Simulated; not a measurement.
# SiC+ (doublet): correlated methods under varied settings at distance Si1–C2 = 2.891 Å

Aim: run SiC+ (doublet) at one geometry under a spread of methods and options, and see what each costs and gives.

The runs use an electronic-structure code, Gaussian basis; the settings change from run to run.

22 further runs of the same task are left out: 2 for a known fault of the program, 15 that didn't finish, 5 set aside as unsound or not needed.

## Step 1: The system

The geometry derives from a PBE0/def2-TZVP stationary point (not a proven minimum). One bond is set to the value named and the two fragments are kept rigid.

2 atoms, charge 1, spin multiplicity 2.

Atoms are counted from 1 here; the program's logs count them from 0.

No contacts short enough for the rule that draws bonds.

## Step 2: CCSDT(Q) on UHF/cc-pVDZ

Input file in.yaml:

```yaml
crystal:
  periodic: [false, false, false]
  atoms:
    - {symbol: Si, position_ang: [0.000000, 0.000000, 0.000000]}
    - {symbol: C, position_ang: [0.000000, 0.000000, 2.891000]}
basis:
  gaussian: {orbitals: cc-pVDZ}
total_charge: 1
magnetization: {spin_polarized: true, initial_magnetization: 1}
correlation: {method: ccsdt_q, electrons: valence, diis_vectors: 12}
```

Launch:

```bash
dft run in.yaml --threads 1 --pin off --events-out ev --progress --plain --max-ram 2393MiB
```

The log of the run, cut to the lines that bear on the results:

```text
Functional definition: HF
  name "HF"
  cite "Fock, Z. Phys. 61, 126 (1930) doi:10.1007/BF01340294"
  parent pbe
[...]
574 factors; integrals over basis functions are off by at most 9.6e-8 eV
[...]
mean field -8878.30074407 eV, -326.2715344162 hartree, gradient 2.4e-6 eV, S^2 1.780794; 38 other end points of the search recorded, 0 dependent functions left out
determinant -8878.30074407 eV, -326.2715344162 hartree, with singles and doubles -8881.82900164 eV, -326.4011954902 hartree
determinant -8878.25929491 eV, -326.2700111877 hartree, with singles and doubles -8881.78516836 eV, -326.3995846471 hartree
determinant -8877.94581751 eV, -326.2584911056 hartree, with singles and doubles -8881.73096974 eV, -326.3975928845 hartree
determinant -8877.79369781 eV, -326.2529008098 hartree, with singles and doubles -8881.28142569 eV, -326.3810724452 hartree
determinant -8877.75737799 eV, -326.2515660812 hartree, with singles and doubles -8881.43051486 eV, -326.3865513714 hartree
determinant -8877.71489177 eV, -326.2500047411 hartree, with singles and doubles -8881.37248982 eV, -326.3844189903 hartree
determinant -8877.70258849 eV, -326.2495526040 hartree, with singles and doubles -8881.34478269 eV, -326.3834007721 hartree
determinant -8877.68809936 eV, -326.2490201385 hartree, with singles and doubles -8881.30433094 eV, -326.3819141976 hartree
determinant -8877.60373506 eV, -326.2459198074 hartree, with singles and doubles -8881.20088357 eV, -326.3781125769 hartree
[...]
determinant -8877.94581751 eV, -326.2584911056 hartree, with singles and doubles -8881.76115899 eV, -326.3987023190 hartree
determinant -8877.79369781 eV, -326.2529008098 hartree, with singles and doubles -8881.28364462 eV, -326.3811539895 hartree
determinant -8877.75737799 eV, -326.2515660812 hartree, with singles and doubles -8881.49199341 eV, -326.3888106663 hartree
determinant -8877.71489177 eV, -326.2500047411 hartree, with singles and doubles -8881.43205069 eV, -326.3866078119 hartree
determinant -8877.70258849 eV, -326.2495526040 hartree, with singles and doubles -8881.42051414 eV, -326.3861838518 hartree
determinant -8877.68809936 eV, -326.2490201385 hartree, with singles and doubles -8881.32914214 eV, -326.3828259925 hartree
determinant -8877.43205540 eV, -326.2396106965 hartree, with singles and doubles -8881.52788265 eV, -326.3901295714 hartree
determinant -8876.70865551 eV, -326.2130262408 hartree, with singles and doubles -8881.69387656 eV, -326.3962297352 hartree
6 core orbitals not correlated: weight in the atoms' cores, before any rotation towards them, 1.000 or more for the frozen orbitals, at most 0.000 for the correlated occupied ones
reference -8878.30074407 eV, -326.2715344162 hartree; 4, 3 occupied and 22, 23 virtual orbitals, 574 factors
second order -2.44007613 eV of doubles, -0.00000000 eV of singles
cycle   1  -3.12523132 eV  change   -6.9e-1 eV  update   7.9e-2
[...]
cycle  17  -3.74357009 eV  change   -2.5e-8 eV  update   4.3e-8
perturbative correction -0.09611206 eV, -0.0035320532 hartree
WARN: the results are in doubt because among natural orbitals the method converges to other amplitudes
Total energy: -8882.14042623 eV, -326.4126401328 hartree
In doubt: among natural orbitals the method converges to other amplitudes
```

It took 30 s on 1 thread of AMD EPYC 7R43, shared host.

From the report: ⟨S²⟩ of the determinant 1.781 (pure doublet: 0.75); correlation -3.8397 eV; T1 0.059; largest double amplitude 0.42. The determinant is far from a pure spin state, so its energy mixes those of several spin states (harmless only where they are near-degenerate, as at dissociation). Mind the lines of doubt at the end of the log.

## Step 3: CCSDT(Q) on ROHF/def2-SVP

Input file in.yaml:

```yaml
crystal:
  periodic: [false, false, false]
  atoms:
    - {symbol: Si, position_ang: [0.000000, 0.000000, 0.000000]}
    - {symbol: C, position_ang: [0.000000, 0.000000, 2.891000]}
basis:
  gaussian: {orbitals: def2-SVP}
total_charge: 1
magnetization: {spin_polarized: false, initial_magnetization: 1}
correlation: {method: ccsdt_q, electrons: outside_noble_gas}
output: {forces: true}
```

Same command.

The log of the run, cut to the lines that bear on the results:

```text
Functional definition: HF
  name "HF"
  cite "Fock, Z. Phys. 61, 126 (1930) doi:10.1007/BF01340294"
  parent pbe
[...]
491 factors; integrals over basis functions are off by at most 1.2e-7 eV
[...]
mean field -8872.77823965 eV, -326.0685861222 hartree, gradient 8.6e-7 eV, S^2 0.750000; 17 other end points of the search recorded, 0 dependent functions left out
[...]
determinant -8872.77823965 eV, -326.0685861222 hartree, with singles and doubles -8877.80142748 eV, -326.2531848701 hartree
determinant -8872.59501403 eV, -326.0618527048 hartree, with singles and doubles -8876.98216329 eV, -326.2230774662 hartree
determinant -8871.57136863 eV, -326.0242344299 hartree, with singles and doubles -8877.23429276 eV, -326.2323430533 hartree
determinant -8871.51101765 eV, -326.0220165725 hartree, with singles and doubles -8876.06863864 eV, -326.1895060546 hartree
[...]
unrestricted determinant -8874.52352086 eV, -326.1327240234 hartree, S^2 1.7786
6 core orbitals not correlated: weight in the atoms' cores, before any rotation towards them, 1.000 or more for the frozen orbitals, at most 0.000 for the correlated occupied ones
reference -8872.77823965 eV, -326.0685861222 hartree; 4, 3 occupied and 22, 23 virtual orbitals, 491 factors
second order -3.44837486 eV of doubles, -0.07154808 eV of singles
cycle   1  -4.29154470 eV  change   -8.1e-1 eV  update   1.3e-1
[...]
cycle  40  -5.36440581 eV  change    2.8e-7 eV  update   5.6e-7
perturbative correction -0.02019106 eV, -0.0007420078 hartree
WARN: these amplitudes may be one of several solutions (largest doubles amplitude 0.37, level shift 0.22 eV)
[...]
Total energy: -8878.16283652 eV, -326.2664664074 hartree
Atom 0 at     0.000000     0.000000     0.000000 Å, force     0.000000     0.000000     1.028298 eV/Å
Atom 1 at     0.000000     0.000000     2.891000 Å, force     0.000000    -0.000000    -1.028298 eV/Å
Dipole moment:     0.000000     0.000000    -0.479824 e Å
```

It took 39 s on 1 thread of AMD EPYC 7R43, shared host; peak memory 0.36 GiB.

From the report: correlation -5.3846 eV; T1 0.071; largest double amplitude 0.37. The report flags that the cluster equations may have other roots.

## Step 4: NEVPT2(7,7)/STO-3G

Input file in.yaml:

```yaml
crystal:
  periodic: [false, false, false]
  atoms:
    - {symbol: Si, position_ang: [0.000000, 0.000000, 0.000000]}
    - {symbol: C, position_ang: [0.000000, 0.000000, 2.891000]}
basis:
  gaussian: {orbitals: STO-3G}
total_charge: 1
magnetization: {spin_polarized: false, initial_magnetization: 1}
correlation: {method: sc_nevpt2, electrons: all, active_space: {window: {electrons: 7, orbitals: 7}, states: [{multiplicity: 2, weights: [1, 0.5, 0.5, 1]}], root: 2}}
accuracy: high
```

Launched as before.

The log of the run, cut to the lines that bear on the results:

```text
Functional definition: HF
  name "HF"
  cite "Fock, Z. Phys. 61, 126 (1930) doi:10.1007/BF01340294"
  parent pbe
[...]
214 factors; integrals over basis functions are off by at most 1.4e-8 eV
[...]
mean field -8774.62410058 eV, -322.4614880423 hartree, gradient 1.6e-8 eV, S^2 0.750000; 14 other end points of the search recorded, 0 dependent functions left out
reference -8774.62410058 eV, -322.4614880423 hartree; 10, 9 occupied and 4, 5 virtual orbitals, 214 factors
state -8777.88766505 eV, -322.5814218245 hartree
state -8777.87768107 eV, -322.5810549201 hartree
state -8777.79824036 eV, -322.5781355278 hartree
state -8777.79815109 eV, -322.5781322472 hartree
state -8777.88766505 eV, -322.5814218245 hartree; corrected -8778.09476906 eV, -322.5890327565 hartree
state -8777.87768107 eV, -322.5810549201 hartree; corrected -8778.08573762 eV, -322.5887008575 hartree
[...]
state -8777.68293548 eV, -322.5738981517 hartree
state -8777.62054298 eV, -322.5716052697 hartree
state -8777.61747628 eV, -322.5714925704 hartree
state -8776.11518615 eV, -322.5162844266 hartree
state -8777.68293548 eV, -322.5738981517 hartree; corrected -8777.94744967 eV, -322.5836188689 hartree
state -8777.62054298 eV, -322.5716052697 hartree; corrected -8777.87746944 eV, -322.5810471429 hartree
state -8777.61747628 eV, -322.5714925704 hartree; corrected -8777.87510114 eV, -322.5809601095 hartree
state -8776.11518615 eV, -322.5162844266 hartree; corrected -8776.37237844 eV, -322.5257360688 hartree
state -8777.88766505 eV, -322.5814218245 hartree; corrected -8778.09476906 eV, -322.5890327565 hartree
state -8777.87768107 eV, -322.5810549201 hartree; corrected -8778.08573762 eV, -322.5887008575 hartree
state -8777.79824036 eV, -322.5781355278 hartree; corrected -8778.00529786 eV, -322.5857447506 hartree
state -8777.79815109 eV, -322.5781322472 hartree; corrected -8778.00477584 eV, -322.5857255668 hartree
[...]
Total energy: -8778.00529786 eV, -322.5857447506 hartree
```

It took 13 s on 1 thread of AMD EPYC 7R43, shared host.


## Step 5: MRCISD+Q(1,3)/STO-3G

Input file in.yaml:

```yaml
crystal:
  periodic: [false, false, false]
  atoms:
    - {symbol: Si, position_ang: [0.000000, 0.000000, 0.000000]}
    - {symbol: C, position_ang: [0.000000, 0.000000, 2.891000]}
basis:
  gaussian: {orbitals: STO-3G}
total_charge: 1
magnetization: {spin_polarized: false, initial_magnetization: 1}
correlation: {method: fic_mrcisd_q, electrons: outside_noble_gas, active_space: {window: {electrons: 1, orbitals: 3}}}
scf: {lower_state_search: off}
```

Same command.

The log of the run, cut to the lines that bear on the results:

```text
Functional definition: HF
  name "HF"
  cite "Fock, Z. Phys. 61, 126 (1930) doi:10.1007/BF01340294"
  parent pbe
[...]
153 factors; integrals over basis functions are off by at most 1.9e-5 eV
[...]
mean field -8774.62405868 eV, -322.4614865027 hartree, gradient 1.9e-6 eV, S^2 0.750000; 0 other end points of the search recorded, 0 dependent functions left out
reference -8774.62405868 eV, -322.4614865027 hartree; 10, 9 occupied and 4, 5 virtual orbitals, 153 factors
state -8774.62405868 eV, -322.4614865027 hartree
contracted CI cycle   1: correlation 0.00000000 eV, 0.0000000000 hartree, residual 6.64e0 eV
contracted CI cycle   2: correlation -1.80709780 eV, -0.0664096193 hartree, residual 1.32e0 eV
contracted CI cycle   3: correlation -1.87669024 eV, -0.0689670942 hartree, residual 5.68e-1 eV
contracted CI cycle   4: correlation -1.91164113 eV, -0.0702515158 hartree, residual 5.29e-1 eV
[...]
contracted CI cycle  31: correlation -1.79793848 eV, -0.0660730205 hartree, residual 1.21e-4 eV
contracted CI cycle  32: correlation -1.79793848 eV, -0.0660730206 hartree, residual 1.95e-4 eV
contracted CI cycle  33: correlation -1.79793844 eV, -0.0660730191 hartree, residual 2.07e-3 eV
contracted CI cycle  34: correlation -1.79793848 eV, -0.0660730204 hartree, residual 1.55e-4 eV
contracted CI cycle  35: correlation -1.79793848 eV, -0.0660730204 hartree, residual 7.68e-5 eV
contracted CI cycle  36: correlation -1.79793848 eV, -0.0660730204 hartree, residual 4.45e-5 eV
contracted CI cycle  37: correlation -1.79793848 eV, -0.0660730204 hartree, residual 2.54e-5 eV
state -8774.62405868 eV, -322.4614865027 hartree; corrected -8776.99368523 eV, -322.5485686724 hartree
WARN: 2 active orbitals are nearly empty or full. The corrections depend on them more than the energy does, and are more stable in an active space without them
Total energy: -8776.99368523 eV, -322.5485686724 hartree
Checks for a lower state left out: stability, starts, cluster_reference, orbital_swaps, neighbouring_geometries, increment
```

Wall time 0.36 s (1 thread of AMD EPYC 7R43, shared host).

From the report: 1 determinant; active occupations 1.00, 0.00, 0.00. 

(Part 1 of 2 ends here.)
